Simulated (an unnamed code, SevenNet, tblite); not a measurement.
**Lattice constant a of zinc-blende BAs: levels of theory against measurement**

Reference value: 4.777 Å (measured, room temperature, no zero-point or thermal correction; as tabulated in Lucero et al. (2012), arXiv:1111.4515).

```json
[
 {"level (code)": "IPEA1-xTB (tblite)", "value (Å)": "4.674", "difference (%)": "-2.16"},
 {"level (code)": "SevenNet-0", "value (Å)": "4.816", "difference (%)": "+0.82"},
 {"level (code)": "LDA (unnamed code)", "value (Å)": "4.732", "difference (%)": "-0.94"},
 {"level (code)": "PBE (unnamed code)", "value (Å)": "4.809", "difference (%)": "+0.67"},
 {"level (code)": "PBEsol (unnamed code)", "value (Å)": "4.768", "difference (%)": "-0.19"},
 {"level (code)": "rVV10 (unnamed code)", "value (Å)": "4.835", "difference (%)": "+1.21"},
 {"level (code)": "r²SCAN (unnamed code)", "value (Å)": "4.784", "difference (%)": "+0.15"},
 {"level (code)": "B3LYP (VWN-RPA form) (unnamed code)", "value (Å)": "4.822", "difference (%)": "+0.94"},
 {"level (code)": "Hartree–Fock (unnamed code)", "value (Å)": "4.827", "difference (%)": "+1.05"}
]
```

Leaving aside IPEA1-xTB (doubt noted below): The reference is not for a static lattice or low temperature, so close values are not ranked against it.

The measured value isn't corrected to a static lattice, so vibrations enter the comparison. A static lattice is as a rule a little smaller than the measured one.  IPEA1-xTB: this parameter set was refitted to ionisation energies, not structures. IPEA1-xTB: the run uses a supercell at the zone centre in place of a k mesh. Cutoffs and k meshes differ between the levels. The unnamed code's density-functional and Hartree–Fock values are scalar-relativistic unless marked +SOC, with PAW data made under PBE.

Machine-learned potentials (SevenNet-0) are trained on DFT data: a solid inside that data is no test of them.

Differences are worked out from the printed values.

The unnamed code is a program for electronic structure.
